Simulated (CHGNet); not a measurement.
hcp Mg

Level of theory: the machine-learned potential CHGNet-r²SCAN (trained on r²SCAN data).

Cell (relaxed at this level):

```yaml
crystal:
  lattice:
    - [3.17612, 0.00000, 0.00000]
    - [-1.58806, 2.75060, 0.00000]
    - [0.00000, 0.00000, 5.14491]
  atoms:
    - { symbol: Mg, position: [0.66667, 0.33333, 0.75000] }
    - { symbol: Mg, position: [0.33333, 0.66667, 0.25000] }
```

```
Quantity                   Result
------------------------  -------
vacancy formation energy  0.21 eV
```

Measured, for comparison: vacancy formation energy 0.73 ± 0.2 eV (midpoint of the printed range, monovacancy, our sources range from 0.73 to 0.79; as tabulated in Houze et al. (2007), arXiv:0708.0075). Computed (rounded) less measured: vacancy formation energy -0.52 eV (-0.52 eV to -0.58 eV over the range).

A machine-learned potential is trained on density-functional data: it inherits that level's misses and adds fitting errors of its own.

Note: the model's thermal expansion at 300 K is negative.
